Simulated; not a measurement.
**Zinc-blende CuI: properties by level of theory**

Reference values: lattice constant a 6.053 ± 0.003 Å (measured, temperature not stated, no zero-point or thermal correction, our sources range from 6.044 to 6.054; as tabulated in arXiv:2305.18931); bulk modulus 36.6 GPa (measured, temperature not stated, no zero-point or thermal correction; as tabulated in Gopakumar et al. (2017), arXiv:1612.07068); cohesive energy 2.67 ± 0.03 eV/atom (worked out here from tabulated enthalpies at 298 K, copied from a table, unchecked, brought to a static lattice with a Debye model, atoms in their spin–orbit ground levels; inputs from the CRC Handbook); band gap 3.12 eV (measured, temperature not stated, not corrected to a static lattice, our sources range from 2.95 to 3.12; as tabulated in Abedi et al. (2022), arXiv:2211.14644); formation enthalpy -0.352 ± 0.01 eV/atom (measured, 298 K, copied from a table, unchecked, no zero-point or thermal correction; as tabulated in Wang et al. (2021), doi:10.1038/s41598-021-94550-5).

```
level (code)        lattice parameter a (Å)  bulk modulus B0 (GPa)  cohesive energy (eV/atom)  band gap (eV)  enthalpy of formation (eV/atom)
------------------  -----------------------  ---------------------  -------------------------  -------------  -------------------------------
RPBE                         6.194                   30.9                       2.18           1.29                           -0.127
r²SCAN-D4                    5.991                   46.2                       2.90           1.72                           -0.167
HSE06                        6.094                   36.7                       2.51           2.65                           -0.387
```

Differences from the reference values (errors of the level alone only where the reference is corrected to a static lattice):

```tsv
level	lattice constant a (%)	bulk modulus (%)	formation enthalpy (eV/atom)
RPBE	+2.33	-15.6	+0.225
r²SCAN-D4	-1.02	+26	+0.185
HSE06	+0.68	+0.3	-0.035
```

Nearest: lattice constant a, not ranked (reference at room or unstated temperature); bulk modulus, not ranked (reference at room or unstated temperature); formation enthalpy, HSE06.

Computed values are for a static lattice. Spin–orbit coupling is included only where a level's name says +SOC; with heavier elements it mostly lowers gaps and can invert bands.  Band gaps are at the measured cell, but for r²SCAN-D4 at the level's own relaxed cell. Cutoffs and k meshes differ between the levels. The program's density-functional and Hartree–Fock values are scalar-relativistic unless marked +SOC, with PAW data made under PBE.

Caveats: an element that serves as reference has a cell well above its measured volume (RPBE); exact exchange on metals is sensitive to the k mesh and can open a false gap (HSE06); the run warned that the count of filled bands differs between k points (HSE06). The program's density-functional and Hartree–Fock values are scalar-relativistic unless marked +SOC, with PAW data made under PBE.

Differences are worked out from the printed values.

Free atoms are spin-polarised, in the lowest state found; at levels without +SOC their spin–orbit coupling is left out.

The program is a first-principles code.
